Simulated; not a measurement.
# BeBH (triplet): PBE, revPBE, r2SCAN, PBE0, B3LYP over vertical spin and charge gaps and displaced geometries, cc-pVTZ

Aim: run BeBH (triplet) with these functionals over vertical spin and charge gaps and displaced geometries, and hold them against the top wave-function level at the same points.

The runs use an electronic-structure code, Gaussian basis; cc-pVTZ, all electrons in the functionals.

Plan: PBE, revPBE, r2SCAN, PBE0, B3LYP, at charge 0, triplet; charge 0, singlet; charge 0, quintet; charge 1, doublet; charge 1, quartet; displaced geometry v1; displaced geometry v2 (not every functional at every point).

37 further runs of the same task are left out: 14 for a known fault of the program, 1 for a mislabelled method, 9 that didn't finish, 13 set aside as unsound or not needed.

## (1) What is computed

The geometry is a PBE0/def2-TZVP stationary point (not a proven minimum).

3 atoms, charge 0, spin multiplicity 3.

Atoms are counted from 1 here; the program's logs count them from 0.

Bond lengths: B1–Be2 1.813 Å, B1–H3 1.189 Å. Angles: Be2–B1–H3 180.0°.

No dispersion term is added. B3LYP takes the VWN-RPA correlation.

The geometry shown and the zero of energy belong to the point charge 0, triplet. The yardstick, UCCSDT(Q), and other wave-function levels (R restricted, U unrestricted, valence and pair active spaces) come from earlier runs.

## (2) PBE, charge 0, triplet

in.yaml reads:

```yaml
crystal:
  periodic: [false, false, false]
  atoms:
    - {symbol: B, position_ang: [0.000000, 0.000000, 0.207806]}
    - {symbol: Be, position_ang: [0.000000, 0.000000, -1.605007]}
    - {symbol: H, position_ang: [0.000000, 0.000000, 1.397201]}
basis:
  gaussian: {orbitals: cc-pVTZ}
magnetization: {spin_polarized: true, initial_magnetization: 2}
hamiltonian: {xc: {name: PBE}}
output: {orbitals: {seedname: orbitals}}
```

Launch:

```
$ dft run in.yaml --threads 1 --pin off --events-out ev --progress --plain --max-ram 2393MiB
```

The log of the run, cut to the lines that bear on the results:

```text
Functional definition: PBE
  name "PBE"
  cite "Perdew, Burke & Ernzerhof, Phys. Rev. Lett. 77, 3865 (1996) doi:10.1103/PhysRevLett.77.3865"
  parent pbe
[...]
434 factors; their error is unknown
[...]
mean field -1086.86991304 eV, -39.9417325973 hartree, gradient 6.3e-6 eV, S^2 2.006523; 9 other end points of the search recorded, 0 dependent functions left out
reference -1086.86995150 eV, -39.9417340108 hartree; 6, 4 occupied and 68, 70 virtual orbitals, 434 factors
Total energy: -1086.86995150 eV, -39.9417340108 hartree
```

It took 8 s on 1 thread of Intel Xeon at 2.70GHz, shared host.

From the report: ⟨S²⟩ of the determinant 2.007 (pure triplet: 2.00).

## (3) PBE, charge 0, singlet

in.yaml, as its differences from that of step 2:

```diff
@@ -8,3 +8,3 @@
   gaussian: {orbitals: cc-pVTZ}
-magnetization: {spin_polarized: true, initial_magnetization: 2}
+magnetization: {spin_polarized: true, initial_magnetization: 0}
 hamiltonian: {xc: {name: PBE}}
```

The command is unchanged.

The log of the run, cut to the lines that bear on the results:

```text
Functional definition: PBE
  name "PBE"
  cite "Perdew, Burke & Ernzerhof, Phys. Rev. Lett. 77, 3865 (1996) doi:10.1103/PhysRevLett.77.3865"
  parent pbe
[...]
434 factors; their error is unknown
[...]
mean field -1086.72701913 eV, -39.9364813431 hartree, gradient 4.4e-6 eV, S^2 1.003555; 16 other end points of the search recorded, 0 dependent functions left out
reference -1086.72705534 eV, -39.9364826736 hartree; 5, 5 occupied and 69, 69 virtual orbitals, 434 factors
Total energy: -1086.72705534 eV, -39.9364826736 hartree
```

It took 15 s on 1 thread of Intel Xeon at 2.70GHz, shared host.

From the report: ⟨S²⟩ of the determinant 1.004 (pure singlet: 0.00). The determinant is far from a pure spin state, so its energy mixes those of several spin states (harmless only where they are near-degenerate, as at dissociation).

From charge 0, triplet: +13.8 kJ/mol.

## (4) PBE, charge 0, quintet

in.yaml, as its differences from that of step 3:

```diff
@@ -8,3 +8,3 @@
   gaussian: {orbitals: cc-pVTZ}
-magnetization: {spin_polarized: true, initial_magnetization: 0}
+magnetization: {spin_polarized: true, initial_magnetization: 4}
 hamiltonian: {xc: {name: PBE}}
```

Same command.

The log of the run, cut to the lines that bear on the results:

```text
Functional definition: PBE
  name "PBE"
  cite "Perdew, Burke & Ernzerhof, Phys. Rev. Lett. 77, 3865 (1996) doi:10.1103/PhysRevLett.77.3865"
  parent pbe
[...]
434 factors; their error is unknown
[...]
mean field -1084.08865125 eV, -39.8395231117 hartree, gradient 3.7e-5 eV, S^2 6.001198; 0 other end points of the search recorded, 0 dependent functions left out
reference -1084.08869000 eV, -39.8395245357 hartree; 7, 3 occupied and 67, 71 virtual orbitals, 434 factors
Total energy: -1084.08869000 eV, -39.8395245357 hartree
```

Wall time 1.6 s (1 thread of Intel Xeon at 2.70GHz, shared host).

From the report: ⟨S²⟩ of the determinant 6.001 (pure quintet: 6.00).

From charge 0, triplet: +268.4 kJ/mol.

## (5) PBE, charge 1, doublet

in.yaml, as its differences from that of step 4:

```diff
@@ -8,3 +8,4 @@
   gaussian: {orbitals: cc-pVTZ}
-magnetization: {spin_polarized: true, initial_magnetization: 4}
+total_charge: 1
+magnetization: {spin_polarized: true, initial_magnetization: 1}
 hamiltonian: {xc: {name: PBE}}
```

Same command.

The log of the run, cut to the lines that bear on the results:

```text
Functional definition: PBE
  name "PBE"
  cite "Perdew, Burke & Ernzerhof, Phys. Rev. Lett. 77, 3865 (1996) doi:10.1103/PhysRevLett.77.3865"
  parent pbe
[...]
434 factors; their error is unknown
[...]
mean field -1079.11009405 eV, -39.6565645091 hartree, gradient 1.3e-5 eV, S^2 0.755620; 10 other end points of the search recorded, 0 dependent functions left out
reference -1079.11013717 eV, -39.6565660939 hartree; 5, 4 occupied and 69, 70 virtual orbitals, 434 factors
Total energy: -1079.11013717 eV, -39.6565660939 hartree
```

Run time: 4.6 s. Hardware: 1 thread of Intel Xeon at 2.70GHz, shared host.

From the report: ⟨S²⟩ of the determinant 0.756 (pure doublet: 0.75).

From charge 0, triplet: +748.7 kJ/mol.

## (6) PBE, charge 1, quartet

in.yaml, as its differences from that of step 5:

```diff
@@ -9,3 +9,3 @@
 total_charge: 1
-magnetization: {spin_polarized: true, initial_magnetization: 1}
+magnetization: {spin_polarized: true, initial_magnetization: 3}
 hamiltonian: {xc: {name: PBE}}
```

Launched as before.

The log of the run, cut to the lines that bear on the results:

```text
Functional definition: PBE
  name "PBE"
  cite "Perdew, Burke & Ernzerhof, Phys. Rev. Lett. 77, 3865 (1996) doi:10.1103/PhysRevLett.77.3865"
  parent pbe
[...]
434 factors; their error is unknown
[...]
mean field -1075.77843040 eV, -39.5341281284 hartree, gradient 1.2e-6 eV, S^2 3.751638; 9 other end points of the search recorded, 0 dependent functions left out
reference -1075.77847647 eV, -39.5341298213 hartree; 6, 3 occupied and 68, 71 virtual orbitals, 434 factors
Total energy: -1075.77847647 eV, -39.5341298213 hartree
```

It took 12 s on 1 thread of Intel Xeon at 2.70GHz, shared host.

From the report: ⟨S²⟩ of the determinant 3.752 (pure quartet: 3.75).

From charge 0, triplet: +1070.2 kJ/mol.

## (7) PBE, displaced geometry v1

in.yaml reads:

```yaml
crystal:
  periodic: [false, false, false]
  atoms:
    - {symbol: B, position_ang: [-0.015433, -0.009008, 0.229446]}
    - {symbol: Be, position_ang: [-0.016266, -0.025151, -1.594520]}
    - {symbol: H, position_ang: [0.031698, 0.034159, 1.365074]}
basis:
  gaussian: {orbitals: cc-pVTZ}
magnetization: {spin_polarized: true, initial_magnetization: 2}
hamiltonian: {xc: {name: PBE}}
output: {orbitals: {seedname: orbitals}}
```

The command is unchanged.

The log of the run, cut to the lines that bear on the results:

```text
Functional definition: PBE
  name "PBE"
  cite "Perdew, Burke & Ernzerhof, Phys. Rev. Lett. 77, 3865 (1996) doi:10.1103/PhysRevLett.77.3865"
  parent pbe
[...]
434 factors; their error is unknown
[...]
mean field -1086.83885298 eV, -39.9405911612 hartree, gradient 4.8e-6 eV, S^2 2.008134; 7 other end points of the search recorded, 0 dependent functions left out
reference -1086.83889151 eV, -39.9405925770 hartree; 6, 4 occupied and 68, 70 virtual orbitals, 434 factors
Total energy: -1086.83889151 eV, -39.9405925770 hartree
```

It took 8.5 s on 1 thread of Intel Xeon at 2.70GHz, shared host.

From the report: ⟨S²⟩ of the determinant 2.008 (pure triplet: 2.00).

From charge 0, triplet: +3.0 kJ/mol.

## (8) PBE, displaced geometry v2

in.yaml reads:

```yaml
crystal:
  periodic: [false, false, false]
  atoms:
    - {symbol: B, position_ang: [0.084376, 0.005225, 0.202804]}
    - {symbol: Be, position_ang: [-0.080498, 0.013599, -1.598416]}
    - {symbol: H, position_ang: [-0.003878, -0.018825, 1.395612]}
basis:
  gaussian: {orbitals: cc-pVTZ}
magnetization: {spin_polarized: true, initial_magnetization: 2}
hamiltonian: {xc: {name: PBE}}
output: {orbitals: {seedname: orbitals}}
```

Launched as before.

The log of the run, cut to the lines that bear on the results:

```text
Functional definition: PBE
  name "PBE"
  cite "Perdew, Burke & Ernzerhof, Phys. Rev. Lett. 77, 3865 (1996) doi:10.1103/PhysRevLett.77.3865"
  parent pbe
[...]
434 factors; their error is unknown
[...]
mean field -1086.91182551 eV, -39.9432728521 hartree, gradient 2.3e-6 eV, S^2 2.010585; 7 other end points of the search recorded, 0 dependent functions left out
reference -1086.91186386 eV, -39.9432742615 hartree; 6, 4 occupied and 68, 70 virtual orbitals, 434 factors
Total energy: -1086.91186386 eV, -39.9432742615 hartree
```

Run time: 5.5 s. Hardware: 1 thread of Intel Xeon at 2.70GHz, shared host.

From the report: ⟨S²⟩ of the determinant 2.011 (pure triplet: 2.00).

From charge 0, triplet: -4.0 kJ/mol.

## (9) revPBE, charge 0, triplet

in.yaml reads:

```yaml
crystal:
  periodic: [false, false, false]
  atoms:
    - {symbol: B, position_ang: [0.000000, 0.000000, 0.207806]}
    - {symbol: Be, position_ang: [0.000000, 0.000000, -1.605007]}
    - {symbol: H, position_ang: [0.000000, 0.000000, 1.397201]}
basis:
  gaussian: {orbitals: cc-pVTZ}
magnetization: {spin_polarized: true, initial_magnetization: 2}
hamiltonian: {xc: {name: revPBE}}
```

Same command.

The log of the run, cut to the lines that bear on the results:

```text
Functional definition: revPBE
  name "revPBE"
  cite "Zhang & Yang, Phys. Rev. Lett. 80, 890 (1998) doi:10.1103/PhysRevLett.80.890"
  cite "Perdew, Burke & Ernzerhof, Phys. Rev. Lett. 77, 3865 (1996) doi:10.1103/PhysRevLett.77.3865"
[...]
434 factors; their error is unknown
[...]
mean field -1088.88295068 eV, -40.0157103663 hartree, gradient 8.1e-6 eV, S^2 2.005604; 9 other end points of the search recorded, 0 dependent functions left out
reference -1088.88299834 eV, -40.0157121176 hartree; 6, 4 occupied and 68, 70 virtual orbitals, 434 factors
Total energy: -1088.88299834 eV, -40.0157121176 hartree
```

Wall time 7.5 s (1 thread of Intel Xeon at 2.70GHz, shared host).

From the report: ⟨S²⟩ of the determinant 2.006 (pure triplet: 2.00).

## (10) revPBE, charge 0, quintet

in.yaml, as its differences from that of step 9:

```diff
@@ -8,3 +8,3 @@
   gaussian: {orbitals: cc-pVTZ}
-magnetization: {spin_polarized: true, initial_magnetization: 2}
+magnetization: {spin_polarized: true, initial_magnetization: 4}
 hamiltonian: {xc: {name: revPBE}}
```

Launched as before.

The log of the run, cut to the lines that bear on the results:

```text
Functional definition: revPBE
  name "revPBE"
  cite "Zhang & Yang, Phys. Rev. Lett. 80, 890 (1998) doi:10.1103/PhysRevLett.80.890"
  cite "Perdew, Burke & Ernzerhof, Phys. Rev. Lett. 77, 3865 (1996) doi:10.1103/PhysRevLett.77.3865"
[...]
434 factors; their error is unknown
[...]
mean field -1086.08186513 eV, -39.9127723706 hartree, gradient 8.0e-6 eV, S^2 6.001384; 0 other end points of the search recorded, 0 dependent functions left out
reference -1086.08191324 eV, -39.9127741390 hartree; 7, 3 occupied and 67, 71 virtual orbitals, 434 factors
Total energy: -1086.08191324 eV, -39.9127741390 hartree
```

It took 1.5 s on 1 thread of Intel Xeon at 2.70GHz, shared host.

From the report: ⟨S²⟩ of the determinant 6.001 (pure quintet: 6.00).

From charge 0, triplet: +270.3 kJ/mol.

## (11) r2SCAN, charge 0, triplet

in.yaml, as its differences from that of step 10:

```diff
@@ -8,3 +8,4 @@
   gaussian: {orbitals: cc-pVTZ}
-magnetization: {spin_polarized: true, initial_magnetization: 4}
-hamiltonian: {xc: {name: revPBE}}
+magnetization: {spin_polarized: true, initial_magnetization: 2}
+hamiltonian: {xc: {name: r2SCAN}}
+output: {forces: true}
```

Launched as before.

The log of the run:

```text
Functional definition: r2SCAN
  name "r2SCAN"
  cite "Furness, Kaplan, Ning, Perdew & Sun, J. Phys. Chem. Lett. 11, 8208 (2020) doi:10.1021/acs.jpclett.0c02405"
  cite "Furness, Kaplan, Ning, Perdew & Sun, J. Phys. Chem. Lett. 11, 9248 (2020) doi:10.1021/acs.jpclett.0c03077"
  parent r2scan
  parameter k0 = 0.174
  parameter k1 = 0.065
  parameter a1 = 4.9479
  exchange = r2scan_x(k0 = k0, k1 = k1, a1 = a1)
  correlation = r2scan_c
434 factors; their error is unknown
mean field evaluation 1: about -1082.3994 eV, gradient 2.3e1 eV
mean field evaluation 2: about -1058.8319 eV, gradient 4.5e1 eV
mean field evaluation 4: about -1087.4325 eV, gradient 8.5e0 eV
mean field evaluation 8: about -1088.3169 eV, gradient 2.0e-1 eV
mean field evaluation 16: about -1088.3170 eV, gradient 1.1e-4 eV
mean field evaluation 32: about -1082.3994 eV, gradient 2.3e1 eV
mean field evaluation 64: about -1088.3162 eV, gradient 1.7e-1 eV
mean field -1088.31701934 eV, -39.9949127729 hartree, gradient 2.3e-6 eV, S^2 2.006826; 9 other end points of the search recorded, 0 dependent functions left out
the calculation of the forces begins
reference -1088.31703459 eV, -39.9949133334 hartree; 6, 4 occupied and 68, 70 virtual orbitals, 434 factors
Total energy: -1088.31703459 eV, -39.9949133334 hartree
Atom 0 at     0.000000     0.000000     0.207806 Å, force    -0.000000     0.000000     0.111559 eV/Å
Atom 1 at     0.000000     0.000000    -1.605007 Å, force     0.000000    -0.000000    -0.078432 eV/Å
Atom 2 at     0.000000     0.000000     1.397201 Å, force     0.000000    -0.000000    -0.033127 eV/Å
Dipole moment:    -0.000000     0.000000     0.202500 e Å
```

It took 14 s on 1 thread of Intel Xeon at 2.70GHz, shared host.

From the report: ⟨S²⟩ of the determinant 2.007 (pure triplet: 2.00).

## (12) r2SCAN, charge 0, singlet

in.yaml, as its differences from that of step 11:

```diff
@@ -8,4 +8,3 @@
   gaussian: {orbitals: cc-pVTZ}
-magnetization: {spin_polarized: true, initial_magnetization: 2}
+magnetization: {spin_polarized: true, initial_magnetization: 0}
 hamiltonian: {xc: {name: r2SCAN}}
-output: {forces: true}
```

Launched as before.

The log of the run, cut to the lines that bear on the results:

```text
Functional definition: r2SCAN
  name "r2SCAN"
  cite "Furness, Kaplan, Ning, Perdew & Sun, J. Phys. Chem. Lett. 11, 8208 (2020) doi:10.1021/acs.jpclett.0c02405"
  cite "Furness, Kaplan, Ning, Perdew & Sun, J. Phys. Chem. Lett. 11, 9248 (2020) doi:10.1021/acs.jpclett.0c03077"
  parent r2scan
[...]
434 factors; their error is unknown
[...]
mean field -1088.16803945 eV, -39.9894378630 hartree, gradient 1.6e-6 eV, S^2 1.007508; 14 other end points of the search recorded, 0 dependent functions left out
reference -1088.16805595 eV, -39.9894384695 hartree; 5, 5 occupied and 69, 69 virtual orbitals, 434 factors
Total energy: -1088.16805595 eV, -39.9894384695 hartree
```

It took 21 s on 1 thread of Intel Xeon at 2.70GHz, shared host.

From the report: ⟨S²⟩ of the determinant 1.008 (pure singlet: 0.00). The determinant is far from a pure spin state, so its energy mixes those of several spin states (harmless only where they are near-degenerate, as at dissociation).

From charge 0, triplet: +14.4 kJ/mol.

## (13) r2SCAN, charge 0, quintet

in.yaml, as its differences from that of step 12:

```diff
@@ -8,3 +8,3 @@
   gaussian: {orbitals: cc-pVTZ}
-magnetization: {spin_polarized: true, initial_magnetization: 0}
+magnetization: {spin_polarized: true, initial_magnetization: 4}
 hamiltonian: {xc: {name: r2SCAN}}
```

Same command.

The log of the run, cut to the lines that bear on the results:

```text
Functional definition: r2SCAN
  name "r2SCAN"
  cite "Furness, Kaplan, Ning, Perdew & Sun, J. Phys. Chem. Lett. 11, 8208 (2020) doi:10.1021/acs.jpclett.0c02405"
  cite "Furness, Kaplan, Ning, Perdew & Sun, J. Phys. Chem. Lett. 11, 9248 (2020) doi:10.1021/acs.jpclett.0c03077"
  parent r2scan
[...]
434 factors; their error is unknown
[...]
mean field -1085.76042019 eV, -39.9009594873 hartree, gradient 3.7e-5 eV, S^2 6.002153; 0 other end points of the search recorded, 0 dependent functions left out
reference -1085.76043504 eV, -39.9009600329 hartree; 7, 3 occupied and 67, 71 virtual orbitals, 434 factors
Total energy: -1085.76043504 eV, -39.9009600329 hartree
```

It took 3 s on 1 thread of Intel Xeon at 2.70GHz, shared host.

From the report: ⟨S²⟩ of the determinant 6.002 (pure quintet: 6.00).

From charge 0, triplet: +246.7 kJ/mol.

## (14) r2SCAN, charge 1, doublet

in.yaml, as its differences from that of step 13:

```diff
@@ -8,3 +8,5 @@
   gaussian: {orbitals: cc-pVTZ}
-magnetization: {spin_polarized: true, initial_magnetization: 4}
+total_charge: 1
+magnetization: {spin_polarized: true, initial_magnetization: 1}
 hamiltonian: {xc: {name: r2SCAN}}
+output: {forces: true}
```

Launched as before.

The log of the run:

```text
Functional definition: r2SCAN
  name "r2SCAN"
  cite "Furness, Kaplan, Ning, Perdew & Sun, J. Phys. Chem. Lett. 11, 8208 (2020) doi:10.1021/acs.jpclett.0c02405"
  cite "Furness, Kaplan, Ning, Perdew & Sun, J. Phys. Chem. Lett. 11, 9248 (2020) doi:10.1021/acs.jpclett.0c03077"
  parent r2scan
  parameter k0 = 0.174
  parameter k1 = 0.065
  parameter a1 = 4.9479
  exchange = r2scan_x(k0 = k0, k1 = k1, a1 = a1)
  correlation = r2scan_c
434 factors; their error is unknown
mean field evaluation 1: about -1076.4137 eV, gradient 2.1e1 eV
mean field evaluation 2: about -1074.8828 eV, gradient 2.3e1 eV
mean field evaluation 4: about -1080.4569 eV, gradient 9.9e-1 eV
mean field evaluation 8: about -1080.4710 eV, gradient 4.6e-2 eV
mean field evaluation 16: about -1080.4498 eV, gradient 9.1e-5 eV
mean field evaluation 32: about -1080.4786 eV, gradient 3.2e-5 eV
mean field evaluation 64: about -1079.9503 eV, gradient 6.5e-5 eV
mean field -1080.47860646 eV, -39.7068564126 hartree, gradient 1.9e-5 eV, S^2 0.760861; 9 other end points of the search recorded, 0 dependent functions left out
the calculation of the forces begins
reference -1080.47862241 eV, -39.7068569990 hartree; 5, 4 occupied and 69, 70 virtual orbitals, 434 factors
WARN: the results are in doubt because the forces break the atoms' symmetry
Total energy: -1080.47862241 eV, -39.7068569990 hartree
Atom 0 at     0.000000     0.000000     0.207806 Å, force    -0.647981    -0.000000     0.051483 eV/Å
Atom 1 at     0.000000     0.000000    -1.605007 Å, force     0.256713     0.000000     0.236325 eV/Å
Atom 2 at     0.000000     0.000000     1.397201 Å, force     0.391268     0.000000    -0.287808 eV/Å
Dipole moment:    -0.184433     0.000000    -0.803850 e Å
In doubt: the forces break the atoms' symmetry
```

Run time: 9.5 s. Hardware: 1 thread of Intel Xeon at 2.70GHz, shared host.

From the report: ⟨S²⟩ of the determinant 0.761 (pure doublet: 0.75). The program marks this result as in doubt; its last lines say why.

From charge 0, triplet: +756.3 kJ/mol.

## (15) r2SCAN, charge 1, quartet

in.yaml, as its differences from that of step 14:

```diff
@@ -9,4 +9,3 @@
 total_charge: 1
-magnetization: {spin_polarized: true, initial_magnetization: 1}
+magnetization: {spin_polarized: true, initial_magnetization: 3}
 hamiltonian: {xc: {name: r2SCAN}}
-output: {forces: true}
```

Same command.

The log of the run, cut to the lines that bear on the results:

```text
Functional definition: r2SCAN
  name "r2SCAN"
  cite "Furness, Kaplan, Ning, Perdew & Sun, J. Phys. Chem. Lett. 11, 8208 (2020) doi:10.1021/acs.jpclett.0c02405"
  cite "Furness, Kaplan, Ning, Perdew & Sun, J. Phys. Chem. Lett. 11, 9248 (2020) doi:10.1021/acs.jpclett.0c03077"
  parent r2scan
[...]
434 factors; their error is unknown
[...]
mean field -1077.29583309 eV, -39.5898916486 hartree, gradient 4.2e-6 eV, S^2 3.752939; 4 other end points of the search recorded, 0 dependent functions left out
reference -1077.29584969 eV, -39.5898922589 hartree; 6, 3 occupied and 68, 71 virtual orbitals, 434 factors
Total energy: -1077.29584969 eV, -39.5898922589 hartree
```

It took 8 s on 1 thread of Intel Xeon at 2.70GHz, shared host.

From the report: ⟨S²⟩ of the determinant 3.753 (pure quartet: 3.75).

From charge 0, triplet: +1063.4 kJ/mol.

## (16) r2SCAN, displaced geometry v1

in.yaml reads:

```yaml
crystal:
  periodic: [false, false, false]
  atoms:
    - {symbol: B, position_ang: [-0.015433, -0.009008, 0.229446]}
    - {symbol: Be, position_ang: [-0.016266, -0.025151, -1.594520]}
    - {symbol: H, position_ang: [0.031698, 0.034159, 1.365074]}
basis:
  gaussian: {orbitals: cc-pVTZ}
magnetization: {spin_polarized: true, initial_magnetization: 2}
hamiltonian: {xc: {name: r2SCAN}}
```

The command is unchanged.

The log of the run, cut to the lines that bear on the results:

```text
Functional definition: r2SCAN
  name "r2SCAN"
  cite "Furness, Kaplan, Ning, Perdew & Sun, J. Phys. Chem. Lett. 11, 8208 (2020) doi:10.1021/acs.jpclett.0c02405"
  cite "Furness, Kaplan, Ning, Perdew & Sun, J. Phys. Chem. Lett. 11, 9248 (2020) doi:10.1021/acs.jpclett.0c03077"
  parent r2scan
[...]
434 factors; their error is unknown
[...]
mean field -1088.28588554 eV, -39.9937686269 hartree, gradient 9.5e-6 eV, S^2 2.010957; 7 other end points of the search recorded, 0 dependent functions left out
reference -1088.28590082 eV, -39.9937691885 hartree; 6, 4 occupied and 68, 70 virtual orbitals, 434 factors
Total energy: -1088.28590082 eV, -39.9937691885 hartree
```

It took 16 s on 1 thread of Intel Xeon at 2.70GHz, shared host.

From the report: ⟨S²⟩ of the determinant 2.011 (pure triplet: 2.00).

From charge 0, triplet: +3.0 kJ/mol.

(Part 1 of 3 ends here.)
